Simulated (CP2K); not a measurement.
# r2SCAN/TZV2P-MOLOPT-SCAN-GTH (core potential) run of C2H8Si (SMILES C[SiH2]C)

Wanted: the energy of C2H8Si. 

The calculation is run with CP2K 2026.2.

**Experimental background.**

NIST CCCBDB quotes, for the gas: dipole moment 0.75 D.

The runs below are set against these values where they give the same quantity.

### 1 The structure to begin with

C2H8Si: 11 atoms, total charge 0, spin state singlet. As SMILES, `C[SiH2]C`. Geometry: relaxed at PBE0-D4/def2-TZVP.

Bond lengths: C1–Si2 1.872 Å, Si2–C3 1.872 Å, C1–H4 1.092 Å, C1–H5 1.093 Å, C1–H6 1.093 Å, Si2–H7 1.491 Å, Si2–H8 1.491 Å, C3–H9 1.093 Å, C3–H10 1.092 Å, C3–H11 1.093 Å. Some angles: C1–Si2–C3 111.5°, C1–Si2–H7 109.5°, C1–Si2–H8 109.5°, C3–Si2–H7 109.5°, C3–Si2–H8 109.5°, Si2–C1–H4 111.0°, Si2–C1–H5 110.9°, Si2–C1–H6 110.9°, Si2–C3–H9 110.9°, Si2–C3–H10 111.0°.

### 2 The energy at r2SCAN/TZV2P-MOLOPT-SCAN-GTH (core potential)

calc.inp reads:

```
&GLOBAL
  PROJECT calc
  RUN_TYPE ENERGY
  PRINT_LEVEL MEDIUM
&END GLOBAL
&FORCE_EVAL
  METHOD Quickstep
  &DFT
    BASIS_SET_FILE_NAME BASIS_MOLOPT_UZH
    POTENTIAL_FILE_NAME POTENTIAL_UZH
    CHARGE 0
    MULTIPLICITY 1
    &QS
      METHOD GPW
      EPS_DEFAULT 1.0E-10
    &END QS
    &MGRID
      CUTOFF 550
      REL_CUTOFF 50
      NGRIDS 4
    &END MGRID
    &POISSON
      PERIODIC NONE
      POISSON_SOLVER MULTIPOLE
    &END POISSON
    # self-consistent field
    &SCF
      SCF_GUESS ATOMIC
      EPS_SCF 1.0E-06
      MAX_SCF 80
      ADDED_MOS 5
      &DIAGONALIZATION
        ALGORITHM STANDARD
      &END DIAGONALIZATION
      &MIXING
        METHOD BROYDEN_MIXING
        ALPHA 0.4
        NBUFFER 8
      &END MIXING
    &END SCF
    &XC
      &XC_FUNCTIONAL
        &MGGA_X_R2SCAN
        &END MGGA_X_R2SCAN
        &MGGA_C_R2SCAN
        &END MGGA_C_R2SCAN
      &END XC_FUNCTIONAL
    &END XC
    # extra output
    &PRINT
      &MOMENTS
        PERIODIC F
        REFERENCE COM
        MAX_MOMENT 1
      &END MOMENTS
      &MO ON
        ENERGIES T
        OCCUPATION_NUMBERS T
        NDIGITS 6
        &EACH
          QS_SCF 0
        &END EACH
        ADD_LAST NUMERIC
      &END MO
      &HIRSHFELD OFF
      &END HIRSHFELD
    &END PRINT
  &END DFT
  &SUBSYS
    &CELL
      ABC [angstrom] 11.1 10.2 10
      PERIODIC NONE
    &END CELL
    &COORD
      C      4.478600     6.026850     4.217550
      Si     5.219600     4.406450     4.791150
      C      6.875400     4.667350     5.624450
      H      3.513000     5.866550     3.732650
      H      5.137100     6.524250     3.500950
      H      4.323900     6.704550     5.060850
      H      5.388900     3.495450     3.622650
      H      4.283700     3.740350     5.742050
      H      7.587000     5.134850     4.939150
      H      7.301400     3.717650     5.956150
      H      6.773600     5.314850     6.499050
    &END COORD
    &KIND C
      BASIS_SET TZV2P-MOLOPT-SCAN-GTH-q4
      POTENTIAL GTH-SCAN-q4
    &END KIND
    &KIND Si
      BASIS_SET TZV2P-MOLOPT-SCAN-GTH-q4
      POTENTIAL GTH-SCAN-q4
    &END KIND
    &KIND H
      BASIS_SET TZV2P-MOLOPT-SCAN-GTH-q1
      POTENTIAL GTH-SCAN-q1
    &END KIND
  &END SUBSYS
&END FORCE_EVAL
```

On the command line:

```sh
$ OMP_NUM_THREADS=1 cp2k.psmp calc.inp > calc.out
```

What it wrote:

```text
CP2K| version string:                                       CP2K version 2026.2
[...]
 GLOBAL| Method name                                                        CP2K
[...]
 GLOBAL| Run type                                                         ENERGY
[...]
 DFT| Spin restricted Kohn-Sham (RKS) calculation                            RKS
 DFT| Multiplicity                                                             1
[...]
 DFT| Charge                                                                   0
[...]
 FUNCTIONAL| MGGA_X_R2SCAN:
[...]
 FUNCTIONAL| MGGA_C_R2SCAN:
[...]
 QS| Method:                                                                 GPW
[...]
 QS| Density cutoff [a.u.]:                                                275.0
[...]
 QS| Relative density cutoff [a.u.]:                                        25.0
[...]
                             - Atoms:                                         11
[...]
                             - Spherical basis functions:                    199
[...]
 Number of electrons:                                                         20
[...]
     1 NoMix/Diag. 0.40E+00    3.4     1.21375798       -19.3805139803 -1.94E+01
[...]
    26 Broy./Diag. 0.40E+00    4.4     0.00000086       -20.0718886549 -3.82E-08
  *** SCF run converged in    26 steps ***
[...]
  Overlap energy of the core charge distribution:               0.00000145291292
  Self energy of the core charge distribution:                -48.42029995012655
  Core Hamiltonian energy:                                     14.55281180627019
  Hartree energy:                                              21.37795442608887
  Exchange-correlation energy:                                 -7.58235639008956
  Total energy:                                               -20.07188865494413
[...]
                     Mulliken Population Analysis
 #  Atom  Element  Kind  Atomic population                           Net charge
       1     C        1          4.127992                             -0.127992
       2     Si       2          3.576556                              0.423444
       3     C        1          4.128345                             -0.128345
       4     H        3          0.993313                              0.006687
       5     H        3          0.997338                              0.002662
       6     H        3          0.997425                              0.002575
       7     H        3          1.095547                             -0.095547
       8     H        3          1.095601                             -0.095601
       9     H        3          0.997356                              0.002644
      10     H        3          0.993196                              0.006804
      11     H        3          0.997330                              0.002670
 # Total charge                             20.000000                 -0.000000
[...]
  Dipole moment [Debye]
    X=  0.3598482E+00 Y=  0.7440935E+00 Z=  0.1022894E+00  Total=      0.8328439
 ENERGY| Total FORCE_EVAL ( QS ) energy [hartree]            -20.071888654944132
[...]
```

It took 1.9 min on 1 thread of Arm Neoverse V1, shared host; peak memory 2.4 GiB.

### 3 What came out

At r2SCAN/TZV2P-MOLOPT-SCAN-GTH (core potential):

```
     quantity         value
 total energy  -20.07189 Eh
dipole moment        0.83 D
  HOMO energy      -7.78 eV
  LUMO energy       0.89 eV
HOMO–LUMO gap       8.68 eV
```

In words: The measured dipole moment is 0.75 D (NIST CCCBDB); the computed value is 0.08 D (11 %) too high.
